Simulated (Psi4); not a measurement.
Propane: measurement beside calculation (Psi4, PBE0-D4/def2-TZVP geometry).

Z-matrix (Å, degrees):
```
C
C 1 1.519
H 1 1.094 2 111.1
H 1 1.094 2 111.1 3 119.4
H 1 1.092 2 111.7 3 -120.3
C 2 1.519 1 112.7 3 -59.9
H 2 1.095 1 109.5 3 178.0
H 2 1.095 1 109.5 3 62.3
H 6 1.094 2 111.1 1 59.7
H 6 1.092 2 111.7 1 -180.0
H 6 1.094 2 111.1 1 -59.7
```

Measured: 748 cm⁻¹ (nu26 fundamental rotation-vibration band, approximate position, high-resolution infrared emission spectroscopy); 1471 cm⁻¹ (C-H deformation band of gaseous propane, in situ FT-IR). Source: Propane on Titan, 2003 (arxiv:astro-ph/0309653); Modulation of ODH Propane Selectivity by Zeolite Support Desilication: Vanadium Species Anchored to Al-Rich Shell as Crucial Active Sites, 2022 (pmc:9142926).

Harmonic PBE0-D4 wavenumbers (cm⁻¹, unscaled): 222, 272, 365, 748, 893, 907, 929, 1084, 1179, 1210, 1315, 1363, 1400, 1413, 1481, 1483, 1489, 1499, 1505, 3039, 3040, 3043, 3066, 3106, 3117, 3118, 3120. Fundamentals include anharmonicity and usually lie a few per cent under these; harmonic values from spectra compare directly.

All Psi4 runs use density fitting.
